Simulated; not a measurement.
With DFT-LDA with PAW potentials, AlNi in the CsCl type structure (Pm-3m) relaxes to a = 2.833 Å. Against the elements it lies at -704 meV/atom, with no fitted shifts.

Electronic character: metallic (no gap).

The bulk modulus is 186 GPa. The elastic constants imply a Debye temperature near 540 K. The highest mode at Γ lies at 308 cm^-1.

Measured, for comparison: a (Å) 2.882 [static lattice; 0 K; as given in H. Levämäki, M. P. J. Punkkinen, K. Kokko et al., Physical Review B (2014), arXiv:1402.3671] against 2.833; B₀ (GPa) 156 [room temperature; as given in arXiv:1910.09660] against 186; ΔH_f (eV/atom) -0.64 [room temperature; 298 K; as given in Amanda Wang, Ryan Kingsbury, Matthew McDermott et al., Scientific Reports (2021), doi:10.1038/s41598-021-94550-5] against -0.70. The calculation is for a static lattice.

The LDA relaxation kept the symmetry of its start; of distortions, only those at the zone centre were tested. The run is not spin-polarised. As this level gives no gap, shear constants depend on the k-mesh and smearing (Fermi–Dirac, 0.1 eV here). As this level gives no gap, phonon frequencies hold no LO–TO term and depend on the k-mesh and smearing (Fermi–Dirac, 0.1 eV here). Point labels and valley counts follow the cell and symmetry of the run, lower than the named group. The references are the lowest solids computed at this level, not always the standard phases.

Potentials: the later of the program's two PAW sets.
